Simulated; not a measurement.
# C₂H₂F₂: up Jacob's ladder to CCSD(T)

Aim: compute C₂H₂F₂ with functionals from several rungs and with coupled cluster. The yardstick is the atomisation energy at the CCSD(T) limit.

Program: an electronic-structure code, Gaussian basis. Level of theory: functionals in def2-TZVPP, the program's frozen cores in correlated methods. These are calculated values, not measurements.

Plan: LDA (SPW92), PBE-D4, revPBE-D4, BLYP-D4, r2SCAN-D4, B97M-V, PBE0-D4, B3LYP-D4, r2SCANh-D4, r2SCAN0-D4, HSE06-D4, BHLYP-D4, CAM-B3LYP-D4, LC-ωPBE, ωB97X-V, ωB97M-V, B2PLYP, PBE-QIDH; CCSD(T)/def2-SVP; CCSD(T)/def2-TZVPP; MP2/def2-QZVPP; extrapolation to the limit; RPA on PBE.

### 1 The relaxed structure

All runs share one geometry, relaxed beforehand with PBE0-D4 in a triple-zeta def2 set.

SMILES `C=C(F)F`, 6 atoms, charge 0, spin multiplicity 1.

Atoms are counted from 1 here; the program's logs count them from 0.

Bond lengths: C1–C2 1.315 Å, C1–H5 1.079 Å, C1–H6 1.079 Å, C2–F3 1.313 Å, C2–F4 1.313 Å. Angles: C2–C1–H5 119.7°, C2–C1–H6 119.7°, H5–C1–H6 120.6°, C1–C2–F3 125.2°, C1–C2–F4 125.2°, F3–C2–F4 109.6°.

### 2 LDA

This LDA is Slater exchange with PW92 correlation.

Contents of in.yaml:

```yaml
crystal:
  periodic: [false, false, false]
  atoms:
    - {symbol: C, position_ang: [-0.115932, 0.470995, -0.544449]}
    - {symbol: C, position_ang: [0.104986, -0.394621, 0.420124]}
    - {symbol: F, position_ang: [-0.454910, -0.363633, 1.607622]}
    - {symbol: F, position_ang: [0.919203, -1.422095, 0.343037]}
    - {symbol: H, position_ang: [0.394220, 0.360591, -1.488397]}
    - {symbol: H, position_ang: [-0.805566, 1.284764, -0.384237]}
basis:
  gaussian: {orbitals: def2-TZVPP}
hamiltonian: {xc: lda}
output: {orbitals: {seedname: orbitals}}
```

The runs that follow: PBE-D4 (GGA); revPBE-D4 (GGA); BLYP-D4 (GGA); r2SCAN-D4 (meta-GGA); B97M-V (meta-GGA); PBE0-D4 (hybrid); B3LYP-D4 (hybrid); r2SCANh-D4 (hybrid); r2SCAN0-D4 (hybrid); HSE06-D4 (hybrid); BHLYP-D4 (hybrid); CAM-B3LYP-D4 (range-separated); LC-ωPBE-D4 (range-separated); ωB97X-V (range-separated); ωB97M-V (range-separated); B2PLYP (double hybrid); PBE-QIDH (double hybrid); CCSD(T) in def2-SVP; CCSD(T) in def2-TZVPP; MP2 in def2-QZVPP; RPA on PBE orbitals.

Q: Predict the results of all the runs planned. Wanted: atomisation energy, CCSD(T)/CBS; farthest beyond LDA; mean size of error, GGA; mean size of error, meta-GGA; mean size of error, hybrid; mean size of error, range-separated; mean size of error, double hybrid; gap, smallest and largest; T1 diagnostic.

The runs gave:

| quantity | value |
| --- | --- |
| atomisation energy, CCSD(T)/CBS | 25.347 eV |
| functionals within 0.127 eV (0.5 %) | B3LYP-D4, r2SCANh-D4, ωB97X-V, PBE-QIDH |
| farthest beyond LDA | PBE-D4 (+1.216 eV) |
| mean size of error, GGA | 0.607 eV |
| mean size of error, meta-GGA | 0.201 eV |
| mean size of error, hybrid | 0.391 eV |
| mean size of error, range-separated | 0.190 eV |
| mean size of error, double hybrid | 0.107 eV |
| gap, smallest and largest | 5.85 eV (LDA (SPW92)), 13.47 eV (LC-ωPBE) |
| T1 diagnostic | 0.0122 |
| triples share of the correlation energy | 3.5 % |

What this shows: The LDA atomisation energy is off by 4.962 eV (20 %): it overbinds. PBE-D4 is off by +1.216 eV. Double hybrids carry the basis error of their MP2 part in triple zeta, and no dispersion term here, so their miss is partly the set-up's. Taken by rung, double hybrid functionals do best (0.107 eV on average) and GGA ones worst beyond LDA (0.607 eV). Misses under about 0.127 eV are within the doubt on the reference itself, which lacks core-valence correlation, relativity and higher excitations. Hartree-Fock recovers 70 % of the binding; the rest is correlation. CCSD(T) in def2-SVP is off by -1.123 eV, more than most functionals: a good method in a small basis is no reference. Orbital gaps span 5.8 to 13.5 eV; exact exchange widens them. Against the measured enthalpy of formation, CCSD(T)/CBS is off by -0.128 eV and PBE-D4 by -1.344 eV. Left out at every level are anharmonicity, which would lower the calculated values a little, and the spin-orbit lowering of the C, F atoms, which would raise them a little; core-valence correlation, missing in the reference, would lower it.

**Sources of the measured values.**

Active Thermochemical Tables 1.112 reports, for the gas of C2H2F2 at 298.15 K: enthalpy of formation -332.9 ± 2.4 kJ/mol.

Time and hardware: 23 of the runs behind this (inputs of 6 atoms) took 1.1 to 80 s of wall time each (median 3.7 s), on 2 threads (processor not recorded). For example: revPBE-D4/def2-TZVPP single point, 1.9 s; PBE-D4/def2-TZVPP single point, 2.6 s; HSE06-D4/def2-TZVPP single point, 3.1 s; r2SCAN-D4/def2-TZVPP single point, 3.8 s; wB97X-V/def2-TZVPP single point, 5.5 s; PBE0-D4/def2-TZVP vibrational analysis, 80 s. The times give a sense of scale, and aren't a controlled comparison. The program was a development build.
